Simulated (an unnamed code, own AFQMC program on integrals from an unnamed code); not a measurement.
# AlBH (doublet): AFQMC on the coupled-cluster ladder at distance B1–Al2 = 4.577 Å, 6-31G

How near does AFQMC come to the top of the ladder for AlBH (doublet)?

Computed with the unnamed code, Gaussian basis, and an in-house AFQMC program on its integrals; all values are calculated. Level: 6-31G, frozen cores.

The runs, in order: Full CI; PBE (unrestricted); r2SCAN (unrestricted); PBE0 (unrestricted); B3LYP (unrestricted); wB97M-V (unrestricted); B2PLYP (unrestricted); CCSD(T) on UHF; Full CI; Full CI (quartet); CCSDT(Q) on UHF; CCSDTQ on UHF; Phaseless AFQMC, CISD trial on UHF; Phaseless AFQMC, single-determinant trial on UHF; Phaseless AFQMC, CISD trial on UHF; Phaseless AFQMC, CID trial on UHF.

2 further runs of the same task are left out: 2 that didn't finish.

## Step 1: The geometry

The geometry derives from a PBE0/def2-TZVP stationary point (not a proven minimum). One bond is set to the value named and the two fragments are kept rigid.

3 atoms, charge 0, spin multiplicity 2.

Atoms are counted from 1 here; the program's logs count them from 0.

Bond lengths: Al2–H3 1.601 Å.

## Step 2: Full CI

File in.yaml:

```yaml
crystal:
  periodic: [false, false, false]
  atoms:
    - {symbol: B, position_ang: [0.000000, 0.053637, 3.385238]}
    - {symbol: Al, position_ang: [0.000000, 0.572916, -1.162209]}
    - {symbol: H, position_ang: [0.000000, -0.626554, -2.223028]}
basis:
  gaussian: {orbitals: 6-31G}
magnetization: {spin_polarized: false, initial_magnetization: 1}
correlation: {method: fci, electrons: outside_noble_gas}
```

Started as:

```console
$ dft run in.yaml --threads 1 --pin off --events-out ev --progress --plain --max-ram 16896MiB --backend cuda --devices 0, --max-vram 18GiB
```

The log of the run, shortened:

```text
Functional definition: HF
  name "HF"
  cite "Fock, Z. Phys. 61, 126 (1930) doi:10.1007/BF01340294"
  parent pbe
[...]
492 factors; integrals over basis functions are off by at most 1.5e-7 eV
[...]
mean field -7263.95799551 eV, -266.9455326474 hartree, gradient 8.4e-8 eV, S^2 0.750000; 11 other end points of the search recorded, 0 dependent functions left out
[...]
determinant -7263.95799551 eV, -266.9455326474 hartree, with singles and doubles -7266.34853603 eV, -267.0333833911 hartree
determinant -7263.94001252 eV, -266.9448717849 hartree, with singles and doubles -7266.32900618 eV, -267.0326656826 hartree
determinant -7263.95799551 eV, -266.9455326474 hartree, with singles and doubles -7266.34804324 eV, -267.0333652813 hartree
determinant -7263.94001252 eV, -266.9448717849 hartree, with singles and doubles -7266.32817529 eV, -267.0326351478 hartree
6 core orbitals not correlated: weight in the atoms' cores, before any rotation towards them, 1.000 or more for the frozen orbitals, at most 0.000 for the correlated occupied ones
reference -7263.95799551 eV, -266.9455326474 hartree; 4, 3 occupied and 14, 15 virtual orbitals, 492 factors
state -7266.37650941 eV, -267.0344113940 hartree
Total energy: -7266.37650941 eV, -267.0344113940 hartree
```

Wall time 20 s (1 × NVIDIA H100 80GB HBM3 with 1 thread of AMD EPYC 7R13 (Zen 3), shared host); peak host memory 1.5 GiB.

From the report: 1,249,920 determinants, symmetry A'.

## Step 3: PBE (unrestricted)

Edit in.yaml of step 2 so:

```diff
@@ -8,3 +8,4 @@
   gaussian: {orbitals: 6-31G}
-magnetization: {spin_polarized: false, initial_magnetization: 1}
-correlation: {method: fci, electrons: outside_noble_gas}
+magnetization: {spin_polarized: true, initial_magnetization: 1}
+hamiltonian: {xc: {name: PBE}}
+output: {orbitals: {seedname: orbitals}}
```

Started as:

```console
$ dft run in.yaml --threads 1 --pin off --events-out ev --progress --plain --max-ram 5632MiB --backend cpu
```

The log of the run, shortened:

```text
Functional definition: PBE
  name "PBE"
  cite "Perdew, Burke & Ernzerhof, Phys. Rev. Lett. 77, 3865 (1996) doi:10.1103/PhysRevLett.77.3865"
  parent pbe
[...]
296 factors; integrals over basis functions are off by at most 2.9e-4 eV
[...]
mean field -7276.52669795 eV, -267.4074239427 hartree, gradient 6.4e-6 eV, S^2 0.751675; 11 other end points of the search recorded, 0 dependent functions left out
reference -7276.52673730 eV, -267.4074253886 hartree; 10, 9 occupied and 14, 15 virtual orbitals, 296 factors
Total energy: -7276.52673730 eV, -267.4074253886 hartree
```

It took 2.8 s on 1 thread of AMD EPYC 7R13 (Zen 3), shared host; peak memory 1.5 GiB.

From the report: ⟨S²⟩ of the determinant 0.752 (pure doublet: 0.75).

## Step 4: r2SCAN (unrestricted)

Edit in.yaml of step 3 so:

```diff
@@ -9,3 +9,2 @@
 magnetization: {spin_polarized: true, initial_magnetization: 1}
-hamiltonian: {xc: {name: PBE}}
-output: {orbitals: {seedname: orbitals}}
+hamiltonian: {xc: {name: r2SCAN}}
```

The command is unchanged.

The log of the run, shortened:

```text
Functional definition: r2SCAN
  name "r2SCAN"
  cite "Furness, Kaplan, Ning, Perdew & Sun, J. Phys. Chem. Lett. 11, 8208 (2020) doi:10.1021/acs.jpclett.0c02405"
  cite "Furness, Kaplan, Ning, Perdew & Sun, J. Phys. Chem. Lett. 11, 9248 (2020) doi:10.1021/acs.jpclett.0c03077"
  parent r2scan
[...]
296 factors; integrals over basis functions are off by at most 2.9e-4 eV
[...]
mean field -7280.07817617 eV, -267.5379383601 hartree, gradient 7.9e-6 eV, S^2 0.756251; 8 other end points of the search recorded, 0 dependent functions left out
reference -7280.07819121 eV, -267.5379389126 hartree; 10, 9 occupied and 14, 15 virtual orbitals, 296 factors
Total energy: -7280.07819121 eV, -267.5379389126 hartree
```

Wall time 8.5 s (1 thread of AMD EPYC 7R13 (Zen 3), shared host); peak memory 1.5 GiB.

From the report: ⟨S²⟩ of the determinant 0.756 (pure doublet: 0.75).

## Step 5: PBE0 (unrestricted)

Edit in.yaml of step 4 so:

```diff
@@ -9,2 +9,3 @@
 magnetization: {spin_polarized: true, initial_magnetization: 1}
-hamiltonian: {xc: {name: r2SCAN}}
+hamiltonian: {xc: {name: PBE0}}
+output: {orbitals: {seedname: orbitals}}
```

Same command.

The log of the run, shortened:

```text
Functional definition: PBE0
  name "PBE0"
  cite "Adamo & Barone, J. Chem. Phys. 110, 6158 (1999) doi:10.1063/1.478522"
  cite "Perdew, Burke & Ernzerhof, Phys. Rev. Lett. 77, 3865 (1996) doi:10.1103/PhysRevLett.77.3865"
  parent pbe
[...]
296 factors; integrals over basis functions are off by at most 2.9e-4 eV
[...]
mean field -7277.37672505 eV, -267.4386618625 hartree, gradient 7.1e-6 eV, S^2 0.751496; 5 other end points of the search recorded, 0 dependent functions left out
reference -7277.37675412 eV, -267.4386629309 hartree; 10, 9 occupied and 14, 15 virtual orbitals, 296 factors
Total energy: -7277.37675412 eV, -267.4386629309 hartree
```

Wall time 1.3 s (1 thread of AMD EPYC 7R13 (Zen 3), shared host); peak memory 1.5 GiB.

From the report: ⟨S²⟩ of the determinant 0.751 (pure doublet: 0.75).

## Step 6: B3LYP (unrestricted)

Edit in.yaml of step 5 so:

```diff
@@ -9,3 +9,2 @@
 magnetization: {spin_polarized: true, initial_magnetization: 1}
-hamiltonian: {xc: {name: PBE0}}
-output: {orbitals: {seedname: orbitals}}
+hamiltonian: {xc: {name: B3LYP}}
```

Same command.

The log of the run, shortened:

```text
Functional definition: B3LYP
  name "B3LYP"
  cite "Stephens, Devlin, Chabalowski & Frisch, J. Phys. Chem. 98, 11623 (1994) doi:10.1021/j100096a001"
  cite "Becke, Phys. Rev. A 38, 3098 (1988) doi:10.1103/PhysRevA.38.3098"
  cite "Lee, Yang & Parr, Phys. Rev. B 37, 785 (1988) doi:10.1103/PhysRevB.37.785"
  cite "Vosko, Wilk & Nusair, Can. J. Phys. 58, 1200 (1980) doi:10.1139/p80-159"
[...]
296 factors; integrals over basis functions are off by at most 2.9e-4 eV
[...]
mean field -7282.50690966 eV, -267.6271926696 hartree, gradient 9.9e-6 eV, S^2 0.751041; 5 other end points of the search recorded, 0 dependent functions left out
reference -7282.50714738 eV, -267.6272014056 hartree; 10, 9 occupied and 14, 15 virtual orbitals, 296 factors
Total energy: -7282.50714738 eV, -267.6272014056 hartree
```

Run time: 1.1 s. Hardware: 1 thread of AMD EPYC 7R13 (Zen 3), shared host; peak memory 1.5 GiB.

From the report: ⟨S²⟩ of the determinant 0.751 (pure doublet: 0.75).

## Step 7: wB97M-V (unrestricted)

Edit in.yaml of step 6 so:

```diff
@@ -9,2 +9,3 @@
 magnetization: {spin_polarized: true, initial_magnetization: 1}
-hamiltonian: {xc: {name: B3LYP}}
+hamiltonian: {xc: {name: wB97M-V}}
+output: {orbitals: {seedname: orbitals}}
```

Same command.

The log of the run, shortened:

```text
Functional definition: wB97M-V
  name "wB97M-V"
  cite "Mardirossian & Head-Gordon, J. Chem. Phys. 144, 214110 (2016) doi:10.1063/1.4952647"
  cite "Becke, J. Chem. Phys. 107, 8554 (1997) doi:10.1063/1.475007"
  cite "Vydrov & Van Voorhis, J. Chem. Phys. 133, 244103 (2010) doi:10.1063/1.3521275"
  # Of w^i u^j: cxij and so on, Table III.
[...]
  gx(w, u) = 1 - cx + cx01*u + cx10*w
  gss(w, u) = css00 + css04*u^4 + css10*w + css20*w^2 + css43*w^4*u^3
  gos(w, u) = cos00 + cos10*w + (cos20 + cos21*u)*w^2 + (cos60 + cos61*u)*w^6
[...]
      + integral(e_c_pw_mod_opposite_spin*gos(b97_w_opposite, b97_u_opposite)) + vv10(b, c)
296 factors; integrals over basis functions are off by at most 2.9e-4 eV
121 factors; integrals over basis functions are off by at most 1.2e-5 eV
[...]
mean field -7280.94006643 eV, -267.5696122429 hartree, gradient 8.8e-6 eV, S^2 0.750719; 4 other end points of the search recorded, 0 dependent functions left out
reference -7280.94011098 eV, -267.5696138800 hartree; 10, 9 occupied and 14, 15 virtual orbitals, 296 factors
Total energy: -7280.94011098 eV, -267.5696138800 hartree
```

It took 4.8 s on 1 thread of AMD EPYC 7R13 (Zen 3), shared host; peak memory 1.5 GiB.

From the report: ⟨S²⟩ of the determinant 0.751 (pure doublet: 0.75).

## Step 8: B2PLYP (unrestricted)

Edit in.yaml of step 7 so:

```diff
@@ -9,3 +9,3 @@
 magnetization: {spin_polarized: true, initial_magnetization: 1}
-hamiltonian: {xc: {name: wB97M-V}}
-output: {orbitals: {seedname: orbitals}}
+hamiltonian: {xc: {name: B2PLYP}}
+correlation: {electrons: outside_noble_gas}
```

Launched as before.

The log of the run, shortened:

```text
Functional definition: B2PLYP
  name "B2PLYP"
  cite "Grimme, J. Chem. Phys. 124, 034108 (2006) doi:10.1063/1.2148954"
  cite "Becke, Phys. Rev. A 38, 3098 (1988) doi:10.1103/PhysRevA.38.3098"
  cite "Lee, Yang & Parr, Phys. Rev. B 37, 785 (1988) doi:10.1103/PhysRevB.37.785"
[...]
296 factors; integrals over basis functions are off by at most 2.9e-4 eV
[...]
mean field -7276.81565639 eV, -267.4180429695 hartree, gradient 1.0e-7 eV, S^2 0.751392; 9 other end points of the search recorded, 0 dependent functions left out
6 core orbitals not correlated: weight in the atoms' cores, before any rotation towards them, 1.000 or more for the frozen orbitals, at most 0.000 for the correlated occupied ones
reference -7276.81580695 eV, -267.4180485027 hartree; 4, 3 occupied and 14, 15 virtual orbitals, 296 factors
second order -1.92878166 eV of doubles, -0.00000000 eV of singles
Total energy: -7277.33657800 eV, -267.4371864857 hartree
```

It took 3.4 s on 1 thread of AMD EPYC 7R13 (Zen 3), shared host; peak memory 1.5 GiB.

From the report: ⟨S²⟩ of the determinant 0.751 (pure doublet: 0.75).

## Step 9: CCSD(T) on UHF

Edit in.yaml of step 8 so:

```diff
@@ -9,3 +9,2 @@
 magnetization: {spin_polarized: true, initial_magnetization: 1}
-hamiltonian: {xc: {name: B2PLYP}}
-correlation: {electrons: outside_noble_gas}
+correlation: {method: ccsd_t, electrons: outside_noble_gas, hamiltonian_folder: ham}
```

Started as:

```console
$ dft run in.yaml --threads 1 --pin off --events-out ev --progress --plain --max-ram 16896MiB --backend cuda --devices 0, --max-vram 18GiB
```

The log of the run, shortened:

```text
Functional definition: HF
  name "HF"
  cite "Fock, Z. Phys. 61, 126 (1930) doi:10.1007/BF01340294"
  parent pbe
[...]
296 factors; integrals over basis functions are off by at most 2.9e-4 eV
[...]
mean field -7263.96487071 eV, -266.9457853064 hartree, gradient 2.9e-6 eV, S^2 0.803255; 36 other end points of the search recorded, 0 dependent functions left out
determinant -7263.96487071 eV, -266.9457853064 hartree, with singles and doubles -7266.34991046 eV, -267.0334339006 hartree
determinant -7263.94505117 eV, -266.9450569516 hartree, with singles and doubles -7266.33069609 eV, -267.0327277855 hartree
determinant -7263.94491234 eV, -266.9450518497 hartree, with singles and doubles -7266.32964689 eV, -267.0326892282 hartree
determinant -7263.91669052 eV, -266.9440147172 hartree, with singles and doubles -7266.30505649 eV, -267.0317855475 hartree
[...]
determinant -7263.96487071 eV, -266.9457853064 hartree, with singles and doubles -7266.34826810 eV, -267.0333735448 hartree
determinant -7263.94505117 eV, -266.9450569516 hartree, with singles and doubles -7266.32814034 eV, -267.0326338632 hartree
determinant -7263.94491234 eV, -266.9450518497 hartree, with singles and doubles -7266.32818906 eV, -267.0326356540 hartree
determinant -7263.91669052 eV, -266.9440147172 hartree, with singles and doubles -7266.30480814 eV, -267.0317764209 hartree
6 core orbitals not correlated: weight in the atoms' cores, before any rotation towards them, 1.000 or more for the frozen orbitals, at most 0.000 for the correlated occupied ones
reference -7263.96487071 eV, -266.9457853064 hartree; 4, 3 occupied and 14, 15 virtual orbitals, 296 factors
second order -1.39168283 eV of doubles, -0.00000000 eV of singles
cycle   1  -2.38339841 eV  change   -1.0e-6 eV  update   4.6e-6
perturbative correction -0.01801437 eV, -0.0006620159 hartree
Total energy: -7266.36628350 eV, -267.0340355985 hartree
```

Wall time 29 s (1 × NVIDIA H100 80GB HBM3 with 1 thread of AMD EPYC 7R13 (Zen 3), shared host); peak host memory 1.5 GiB.

From the report: ⟨S²⟩ of the determinant 0.803 (pure doublet: 0.75); correlation -2.4014 eV; T1 0.038; largest double amplitude 0.15.

This run also writes the integrals to the folder ham.

## Step 10: Full CI

File in.yaml:

```yaml
hamiltonian:
  integrals:
    folder: ../ham
correlation: {method: fci}
```

Same command.

The log of the run:

```text
Functional definition: HF
  name "HF"
  cite "Fock, Z. Phys. 61, 126 (1930) doi:10.1007/BF01340294"
  parent pbe
  exchange = exact_x
  correlation = 0
reference -7263.96487071 eV, -266.9457853064 hartree; 4, 3 occupied and 14, 15 virtual orbitals, 296 factors
state -7266.37661097 eV, -267.0344151262 hartree
Total energy: -7266.37661097 eV, -267.0344151262 hartree
```

Wall time 11 s (1 × NVIDIA H100 80GB HBM3 with 1 thread of AMD EPYC 7R13 (Zen 3), shared host); peak host memory 1.5 GiB.

From the report: 1,249,920 determinants.

## Step 11: Full CI (quartet)

File in.yaml:

```yaml
crystal:
  periodic: [false, false, false]
  atoms:
    - {symbol: B, position_ang: [0.000000, 0.053637, 3.385238]}
    - {symbol: Al, position_ang: [0.000000, 0.572916, -1.162209]}
    - {symbol: H, position_ang: [0.000000, -0.626554, -2.223028]}
basis:
  gaussian: {orbitals: 6-31G}
magnetization: {spin_polarized: false, initial_magnetization: 3}
correlation: {method: fci, electrons: outside_noble_gas}
```

The command is unchanged.

The log of the run, shortened:

```text
Functional definition: HF
  name "HF"
  cite "Fock, Z. Phys. 61, 126 (1930) doi:10.1007/BF01340294"
  parent pbe
[...]
493 factors; integrals over basis functions are off by at most 1.5e-7 eV
[...]
mean field -7262.86394713 eV, -266.9053271108 hartree, gradient 5.1e-8 eV, S^2 3.750000; 20 other end points of the search recorded, 0 dependent functions left out
[...]
determinant -7262.86394713 eV, -266.9053271108 hartree, with singles and doubles -7264.79798442 eV, -266.9764016706 hartree
determinant -7262.82848600 eV, -266.9040239385 hartree, with singles and doubles -7264.76048607 eV, -266.9750236316 hartree
determinant -7262.82561977 eV, -266.9039186066 hartree, with singles and doubles -7264.75661206 eV, -266.9748812643 hartree
determinant -7262.80486585 eV, -266.9031559139 hartree, with singles and doubles -7264.73280521 eV, -266.9740063789 hartree
determinant -7262.86394713 eV, -266.9053271108 hartree, with singles and doubles -7264.79883882 eV, -266.9764330693 hartree
determinant -7262.82848600 eV, -266.9040239385 hartree, with singles and doubles -7264.76303054 eV, -266.9751171390 hartree
determinant -7262.82561977 eV, -266.9039186066 hartree, with singles and doubles -7264.75853790 eV, -266.9749520377 hartree
determinant -7262.80486585 eV, -266.9031559139 hartree, with singles and doubles -7264.73504216 eV, -266.9740885850 hartree
6 core orbitals not correlated: weight in the atoms' cores, before any rotation towards them, 1.000 or more for the frozen orbitals, at most 0.000 for the correlated occupied ones
reference -7262.86394713 eV, -266.9053271108 hartree; 5, 2 occupied and 13, 16 virtual orbitals, 493 factors
state -7264.84810588 eV, -266.9782436004 hartree
Total energy: -7264.84810588 eV, -266.9782436004 hartree
```

Wall time 25 s (1 × NVIDIA H100 80GB HBM3 with 1 thread of AMD EPYC 7R13 (Zen 3), shared host); peak host memory 1.5 GiB.

From the report: 658,896 determinants, symmetry A''.

## Step 12: CCSDT(Q) on UHF

Edit in.yaml of step 11 so:

```diff
@@ -8,3 +8,3 @@
   gaussian: {orbitals: 6-31G}
-magnetization: {spin_polarized: false, initial_magnetization: 3}
-correlation: {method: fci, electrons: outside_noble_gas}
+magnetization: {spin_polarized: true, initial_magnetization: 1}
+correlation: {method: ccsdt_q, electrons: outside_noble_gas}
```

Launched as before.

The log of the run, shortened:

```text
Functional definition: HF
  name "HF"
  cite "Fock, Z. Phys. 61, 126 (1930) doi:10.1007/BF01340294"
  parent pbe
[...]
492 factors; integrals over basis functions are off by at most 1.5e-7 eV
[...]
mean field -7263.96491655 eV, -266.9457869908 hartree, gradient 2.9e-6 eV, S^2 0.803259; 34 other end points of the search recorded, 0 dependent functions left out
determinant -7263.96491655 eV, -266.9457869908 hartree, with singles and doubles -7266.34996998 eV, -267.0334360877 hartree
determinant -7263.94509560 eV, -266.9450585845 hartree, with singles and doubles -7266.33075265 eV, -267.0327298639 hartree
determinant -7263.91674106 eV, -266.9440165744 hartree, with singles and doubles -7266.30512399 eV, -267.0317880279 hartree
determinant -7262.90075775 eV, -266.9066798765 hartree, with singles and doubles -7264.82068127 eV, -266.9772357645 hartree
[...]
determinant -7263.96491655 eV, -266.9457869908 hartree, with singles and doubles -7266.34832509 eV, -267.0333756393 hartree
determinant -7263.94509560 eV, -266.9450585845 hartree, with singles and doubles -7266.32819582 eV, -267.0326359024 hartree
determinant -7263.91674106 eV, -266.9440165744 hartree, with singles and doubles -7266.30486925 eV, -267.0317786667 hartree
6 core orbitals not correlated: weight in the atoms' cores, before any rotation towards them, 1.000 or more for the frozen orbitals, at most 0.000 for the correlated occupied ones
reference -7263.96491655 eV, -266.9457869908 hartree; 4, 3 occupied and 14, 15 virtual orbitals, 492 factors
second order -1.39171054 eV of doubles, -0.00000000 eV of singles
cycle   1  -1.92176854 eV  change   -5.3e-1 eV  update   8.9e-2
[...]
cycle  61  -2.41005720 eV  change    6.4e-8 eV  update   7.3e-7
perturbative correction -0.00111453 eV, -0.0000409582 hartree
Total energy: -7266.37608828 eV, -267.0343959176 hartree
```

Run time: 28 s. Hardware: 1 × NVIDIA H100 80GB HBM3 with 1 thread of AMD EPYC 7R13 (Zen 3), shared host; peak host memory 1.5 GiB.

From the report: ⟨S²⟩ of the determinant 0.803 (pure doublet: 0.75); correlation -2.4112 eV; T1 0.039; largest double amplitude 0.15.

## Step 13: CCSDTQ on UHF

Edit in.yaml of step 12 so:

```diff
@@ -9,2 +9,2 @@
 magnetization: {spin_polarized: true, initial_magnetization: 1}
-correlation: {method: ccsdt_q, electrons: outside_noble_gas}
+correlation: {method: ccsdtq, electrons: outside_noble_gas}
```

Launched as before.

The log of the run, shortened:

```text
Functional definition: HF
  name "HF"
  cite "Fock, Z. Phys. 61, 126 (1930) doi:10.1007/BF01340294"
  parent pbe
[...]
492 factors; integrals over basis functions are off by at most 1.5e-7 eV
[...]
mean field -7263.96491655 eV, -266.9457869908 hartree, gradient 2.9e-6 eV, S^2 0.803259; 34 other end points of the search recorded, 0 dependent functions left out
determinant -7263.96491655 eV, -266.9457869908 hartree, with singles and doubles -7266.34996998 eV, -267.0334360877 hartree
determinant -7263.94509560 eV, -266.9450585845 hartree, with singles and doubles -7266.33075265 eV, -267.0327298639 hartree
determinant -7263.91674106 eV, -266.9440165744 hartree, with singles and doubles -7266.30512399 eV, -267.0317880279 hartree
determinant -7262.90075775 eV, -266.9066798765 hartree, with singles and doubles -7264.82068127 eV, -266.9772357645 hartree
[...]
determinant -7260.75535420 eV, -266.8278377500 hartree, with singles and doubles -7261.69744973 eV, -266.8624591222 hartree
determinant -7263.96491655 eV, -266.9457869908 hartree, with singles and doubles -7266.34832509 eV, -267.0333756393 hartree
determinant -7263.94509560 eV, -266.9450585845 hartree, with singles and doubles -7266.32819582 eV, -267.0326359024 hartree
determinant -7263.91674106 eV, -266.9440165744 hartree, with singles and doubles -7266.30486925 eV, -267.0317786667 hartree
6 core orbitals not correlated: weight in the atoms' cores, before any rotation towards them, 1.000 or more for the frozen orbitals, at most 0.000 for the correlated occupied ones
reference -7263.96491655 eV, -266.9457869908 hartree; 4, 3 occupied and 14, 15 virtual orbitals, 492 factors
second order -1.39171054 eV of doubles, -0.00000000 eV of singles
cycle   1  -1.92176929 eV  change   -5.3e-1 eV  update   8.9e-2
[...]
cycle  74  -2.41174563 eV  change   6.0e-10 eV  update   1.5e-7
Total energy: -7266.37666218 eV, -267.0344170081 hartree
```

Run time: 49 s. Hardware: 1 × NVIDIA H100 80GB HBM3 with 1 thread of AMD EPYC 7R13 (Zen 3), shared host; peak host memory 1.5 GiB.

From the report: ⟨S²⟩ of the determinant 0.803 (pure doublet: 0.75); correlation -2.4117 eV; T1 0.039; largest double amplitude 0.15.

(Part 1 of 2 ends here.)
